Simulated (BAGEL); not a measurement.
# C2H3ClO (SMILES CC(=O)Cl): HF/6-31G(d) (density fitting with cc-pvqz-jkfit, spherical functions)

Aim: the vertical ionisation energy of C2H3ClO at HF/6-31G* (density fitting with cc-pvqz-jkfit, spherical functions), from 2 runs. 

The calculation is run with BAGEL 1.2.2.

13 further runs of the same task are left out: 1 that didn't finish, 12 set aside as unsound or not needed.

**Measured values to compare with.**

NIST CCCBDB quotes, for the gas: dipole moment 2.72 D.

How close the calculation comes is told below.

**1. The system as given**

C2H3ClO: 7 atoms, total charge 0, spin state singlet. SMILES: `CC(=O)Cl`. The coordinates come from a PBE0-D4/def2-TZVP relaxation.

Bond lengths: C1–C2 1.491 Å, C2–O3 1.179 Å, C2–Cl4 1.794 Å, C1–H5 1.089 Å, C1–H6 1.091 Å, C1–H7 1.091 Å. Angles: C1–C2–O3 127.8°, C1–C2–Cl4 111.8°, O3–C2–Cl4 120.4°, C2–C1–H5 109.4°, C2–C1–H6 109.4°, C2–C1–H7 109.4°, H5–C1–H6 110.6°, H5–C1–H7 110.6°, H6–C1–H7 107.3°.

**2. The energy at HF/6-31G(d) (density fitting with cc-pvqz-jkfit, spherical functions)**

calc.json

```json
{ "bagel": [

{
  "title": "molecule",
  "basis": "6-31gs.json",
  "df_basis": "cc-pvqz-jkfit",
  "angstrom": true,
  "geometry": [
    { "atom": "C", "xyz": [    0.144710,    0.666770,    0.108700 ] },
    { "atom": "C", "xyz": [    0.017280,   -0.815930,    0.021550 ] },
    { "atom": "O", "xyz": [    0.681540,   -1.630880,    0.555040 ] },
    { "atom": "Cl", "xyz": [   -1.337090,   -1.306820,   -1.047030 ] },
    { "atom": "H", "xyz": [    0.973300,    0.921250,    0.767410 ] },
    { "atom": "H", "xyz": [   -0.788440,    1.089970,    0.484050 ] },
    { "atom": "H", "xyz": [    0.308710,    1.075650,   -0.889730 ] }
  ]
},
{
  "title": "hf"
},
{
  "title": "print",
  "file": "orbitals.molden",
  "orbitals": true
}

]}
```

The basis set 6-31G* is read from a file made from the Basis Set Exchange's data (not shown).

Command:

```
$ BAGEL_NUM_THREADS=1 BAGEL calc.json > calc.out
```

The program printed:

```text
* using 1 threads per process

  ===============================================================
  ===============================================================

  *** Geometry ***

  { "atom" : "C", "xyz" : [      0.273462,      1.260013,      0.205413 ] },
  { "atom" : "C", "xyz" : [      0.032654,     -1.541884,      0.040724 ] },
  { "atom" : "O", "xyz" : [      1.287924,     -3.081917,      1.048874 ] },
  { "atom" : "Cl", "xyz" : [     -2.526734,     -2.469532,     -1.978600 ] },
  { "atom" : "H", "xyz" : [      1.839270,      1.740910,      1.450195 ] },
  { "atom" : "H", "xyz" : [     -1.489936,      2.059745,      0.914722 ] },
  { "atom" : "H", "xyz" : [      0.583377,      2.032684,     -1.681346 ] },

  Number of auxiliary basis functions:      619

  Since a DF basis is specified, we compute 2- and 3-index integrals:
    o Being stored without compression. Storage requirement is 0.022 GB

  Number of basis functions:       66
  Number of electrons      :       40

    * METHOD: MOLECULE                             0.37

  *** RHF ***

  === Nuclear Repulsion ===
   149.6582247003

      * DIIS with orbital gradients will be used.

  === RHF iteration (6-31gs.json) ===
      0       -611.63788880          0.02338811           0.07
      1       -611.72419302          0.01965550           0.07
      2       -611.82495482          0.00212220           0.07
      3       -611.82756536          0.00067262           0.07
      4       -611.82792763          0.00027401           0.07
      5       -611.82802829          0.00010014           0.09
      6       -611.82803875          0.00003130           0.07
      7       -611.82803959          0.00000851           0.07
      8       -611.82803964          0.00000202           0.07
      9       -611.82803964          0.00000106           0.07
     10       -611.82803964          0.00000035           0.07
     11       -611.82803964          0.00000014           0.07
     12       -611.82803964          0.00000005           0.07
     13       -611.82803964          0.00000002           0.07
     14       -611.82803964          0.00000001           0.07
    * SCF iteration converged.

    * Permanent dipole moment:
           (   -0.011415,    -1.217831,     0.002388) a.u.

    * METHOD: HF                                   1.23

    * METHOD: PRINT                                0.01

  ===============================================================
```

Wall time 1.9 s (1 thread of Arm Neoverse V2, shared host); peak memory 0.099 GiB.

**3. The doublet cation**

hf.json

```json
{ "bagel": [

{
  "title": "molecule",
  "basis": "6-31gs.json",
  "df_basis": "cc-pvqz-jkfit",
  "angstrom": true,
  "geometry": [
    { "atom": "C", "xyz": [    0.144710,    0.666770,    0.108700 ] },
    { "atom": "C", "xyz": [    0.017280,   -0.815930,    0.021550 ] },
    { "atom": "O", "xyz": [    0.681540,   -1.630880,    0.555040 ] },
    { "atom": "Cl", "xyz": [   -1.337090,   -1.306820,   -1.047030 ] },
    { "atom": "H", "xyz": [    0.973300,    0.921250,    0.767410 ] },
    { "atom": "H", "xyz": [   -0.788440,    1.089970,    0.484050 ] },
    { "atom": "H", "xyz": [    0.308710,    1.075650,   -0.889730 ] }
  ]
},
{
  "title": "uhf",
  "charge": 1,
  "nopen": 1
},
{
  "title": "print",
  "file": "orbitals.molden",
  "orbitals": true
}

]}
```

The basis set 6-31G* is read from a file made from the Basis Set Exchange's data (not shown).

Command:

```
$ BAGEL_NUM_THREADS=1 BAGEL hf.json > hf.out
```

The program printed:

```text
* using 1 threads per process

  ===============================================================
  ===============================================================

  *** Geometry ***

  { "atom" : "C", "xyz" : [      0.273462,      1.260013,      0.205413 ] },
  { "atom" : "C", "xyz" : [      0.032654,     -1.541884,      0.040724 ] },
  { "atom" : "O", "xyz" : [      1.287924,     -3.081917,      1.048874 ] },
  { "atom" : "Cl", "xyz" : [     -2.526734,     -2.469532,     -1.978600 ] },
  { "atom" : "H", "xyz" : [      1.839270,      1.740910,      1.450195 ] },
  { "atom" : "H", "xyz" : [     -1.489936,      2.059745,      0.914722 ] },
  { "atom" : "H", "xyz" : [      0.583377,      2.032684,     -1.681346 ] },

  Number of auxiliary basis functions:      619

  Since a DF basis is specified, we compute 2- and 3-index integrals:
    o Being stored without compression. Storage requirement is 0.022 GB

  Number of basis functions:       66
  Number of electrons      :       40

    * METHOD: MOLECULE                             0.38

  *** Open-shell HF ***

  === Nuclear Repulsion ===
   149.6582247003

      * DIIS with orbital gradients will be used.

  === UHF iteration (6-31gs.json) ===
      0       -611.16524033          0.05176715           0.14
      1       -611.18752563          0.05663294           0.14
      2       -611.21933958          0.05085081           0.16
      3       -611.40831880          0.00214368           0.15
      4       -611.41033803          0.00095181           0.15
      5       -611.41097249          0.00049487           0.14
      6       -611.41129109          0.00023725           0.14
      7       -611.41143983          0.00021724           0.13
      8       -611.41150048          0.00020054           0.14
      9       -611.41153143          0.00024462           0.15
     10       -611.41136111          0.00014236           0.15
     11       -611.41137441          0.00008819           0.15
     12       -611.41142624          0.00004505           0.15
     13       -611.41147821          0.00002703           0.14
     14       -611.41151533          0.00001592           0.14
     15       -611.41154076          0.00001350           0.14
     16       -611.41155065          0.00001089           0.14
     17       -611.41157274          0.00001085           0.15
     18       -611.41158264          0.00001041           0.15
     19       -611.41158550          0.00001071           0.17
     20       -611.41158894          0.00001169           0.15
     21       -611.41158765          0.00001016           0.15
     22       -611.41159024          0.00001095           0.14
     23       -611.41157970          0.00000972           0.14
     24       -611.41158977          0.00000934           0.14
     25       -611.41158878          0.00000913           0.15
     26       -611.41159124          0.00001116           0.15
     27       -611.41159684          0.00000996           0.15
     28       -611.41160035          0.00000637           0.15
     29       -611.41160932          0.00000492           0.15
     30       -611.41161002          0.00000375           0.14
     31       -611.41161031          0.00000244           0.14
     32       -611.41161020          0.00000205           0.15
     33       -611.41161032          0.00000191           0.15
     34       -611.41161031          0.00000190           0.15
     35       -611.41161031          0.00000190           0.14
     36       -611.41161031          0.00000190           0.14
     37       -611.41161032          0.00000190           0.15
     38       -611.41161030          0.00000192           0.14
     39       -611.41161032          0.00000188           0.14
     40       -611.41161029          0.00000180           0.15
     41       -611.41161024          0.00000181           0.16
     42       -611.41161024          0.00000182           0.15
     43       -611.41161031          0.00000179           0.15
     44       -611.41161030          0.00000171           0.15
     45       -611.41161027          0.00000135           0.14
     46       -611.41161022          0.00000075           0.14
     47       -611.41161023          0.00000054           0.14
     48       -611.41161025          0.00000026           0.15
     49       -611.41161025          0.00000024           0.15
     50       -611.41161025          0.00000021           0.15
     51       -611.41161025          0.00000021           0.15
     52       -611.41161025          0.00000020           0.15
     53       -611.41161025          0.00000018           0.14
     54       -611.41161025          0.00000013           0.14
     55       -611.41161025          0.00000007           0.14
     56       -611.41161025          0.00000006           0.14
     57       -611.41161025          0.00000005           0.15
     58       -611.41161025          0.00000005           0.15
     59       -611.41161025          0.00000004           0.14
     60       -611.41161025          0.00000004           0.15
     61       -611.41161025          0.00000004           0.13
     62       -611.41161025          0.00000003           0.13
     63       -611.41161025          0.00000002           0.12
     64       -611.41161025          0.00000002           0.15
     65       -611.41161025          0.00000002           0.14
     66       -611.41161025          0.00000001           0.14
     67       -611.41161025          0.00000001           0.14
     68       -611.41161025          0.00000001           0.14
     69       -611.41161025          0.00000001           0.14
     70       -611.41161025          0.00000001           0.14
     71       -611.41161025          0.00000001           0.14
     72       -611.41161025          0.00000001           0.14
    * SCF iteration converged.

    * S^2 (UHF) is 0.8119

    * Permanent dipole moment:
           (    0.370090,    -0.956945,     0.302333) a.u.

    * METHOD: UHF                                 10.66

    * METHOD: PRINT                                0.01

  ===============================================================
```

It took 11 s on 1 thread of Arm Neoverse V2, shared host; peak memory 0.096 GiB.

**4. Results**

At HF/6-31G* (density fitting with cc-pvqz-jkfit, spherical functions):

| quantity | value |
| --- | --- |
| singlet C2H3ClO: total energy | -611.82804 Eh |
| singlet C2H3ClO: dipole moment | 3.10 D |
| singlet C2H3ClO: HOMO energy | -12.30 eV |
| singlet C2H3ClO: LUMO energy | 3.68 eV |
| singlet C2H3ClO: HOMO–LUMO gap | 15.97 eV |
| doublet cation: total energy | -611.41161 Eh |
| doublet cation: ⟨S²⟩ | 0.812 |
| vertical ionisation energy (to the doublet cation) | 11.332 eV |

What this shows: The vertical ionisation energy comes to 11.33 eV (261 kcal/mol). The negative HOMO energy of the first species, 12.30 eV, lies 0.97 eV above that difference. At HF/6-31G*: Experiment gives 2.72 D for the dipole moment (NIST CCCBDB), so the computed value is 0.38 D (14 %) too high.
